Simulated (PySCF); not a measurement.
**NaH: from the state search to spectroscopic constants**

What are the lowest state that PBE0 finds, the bond length, vibrational wavenumber and bond energy of NaH, and how much do these hang on the method?

The runs use PySCF 2.14.0; Na def2-SVP, H def2-SVP, no relativity.

**1. Set-up**

A driver script around PySCF takes these settings:

- atoms: Na, H
- charge: 0
- basis: Na def2-SVP, H def2-SVP
- Hamiltonian: no relativity
- basis functions: 20
- electrons treated: 12
- masses in u: 22.9898, 1.0078
- levels: PBE0, PBE, r²SCAN, BLYP, BHandHLYP, TPSSh, HSE06, HF, MP2, SCS-MP2, CCSD, CCSD(T)
- grid: 80 radial by 434 angular points
- occupations: held fixed by the projection of orbital angular momentum
- dissociation limit: Na + H, each in its ground configuration
- starting distance in angstrom: 1.895
- values of 2S to try: 0, 2

Launch:

```bash
> OMP_NUM_THREADS=1 python dia.py task.json out
```

Further steps of the session: First curve: PBE0; PBE (GGA); r²SCAN; BLYP (GGA); BHandHLYP (global hybrid GGA); TPSSh (hybrid meta-GGA); HSE06 (range-separated hybrid); RHF; Adding correlation.

Before running it: what results should come out? Wanted: for each run, Re; ωe; De; μ.

The runs gave:

Lowest PBE0 solution found, without spin–orbit coupling: ¹Σ⁺ (singlet), closed shell. The other levels ran on it alone.

```csv
level,Re (Å),ωe (cm⁻¹),De (eV),μ (D)
RHF,1.921,1162,0.89,-7.18
RHF-MP2,1.910,1146,1.46,n/a
RHF-SCS-MP2,1.909,1145,1.58,n/a
RHF-CCSD,1.918,1106,1.69,n/a
RHF-CCSD(T),1.918,1105,1.69,n/a
PBE,1.898,1129,1.83,-5.75
BLYP,1.890,1138,1.98,-5.60
r²SCAN,1.906,1140,1.87,-6.43
TPSSh,1.900,1144,2.03,-6.35
PBE0,1.893,1155,1.75,-6.25
HSE06,1.894,1152,1.75,-6.23
BHandHLYP,1.878,1193,1.85,-6.41
measured,1.8874,1172.2,n/a,n/a
```

De is counted to Na + H in their ground configurations. A positive dipole means Na(−)H(+).

Measured values: Huber and Herzberg, Constants of Diatomic Molecules, 1979.

Differences from the measured constants:

```csv
level,Re (mÅ),ωe (%)
RHF,+34,-0.9
RHF-MP2,+23,-2.2
RHF-SCS-MP2,+22,-2.4
RHF-CCSD,+30,-5.7
RHF-CCSD(T),+30,-5.7
PBE,+10,-3.7
BLYP,+3,-2.9
r²SCAN,+19,-2.7
TPSSh,+13,-2.4
PBE0,+6,-1.5
HSE06,+6,-1.7
BHandHLYP,-10,+1.8
```

What this shows: Against the measured constants, the bond length is nearest at BLYP (+3 mÅ) and farthest at RHF (+34 mÅ); the wavenumber is nearest at RHF (-0.9 %) and farthest at RHF-CCSD and RHF-CCSD(T) (-5.7 %). In a basis this small the correlated methods are far from their limit, so the ranking is that of method and basis together. Of the levels with a De here, RHF gives the least (0.89 eV) and TPSSh the most (2.03 eV).

Correlated steps freeze 1 core orbital.

**Sources of the measured values.**

From Huber and Herzberg, Constants of Diatomic Molecules, 1979, for the gas: bond length Re 1.8874 Å; harmonic wavenumber ωe 1172.2 cm⁻¹.
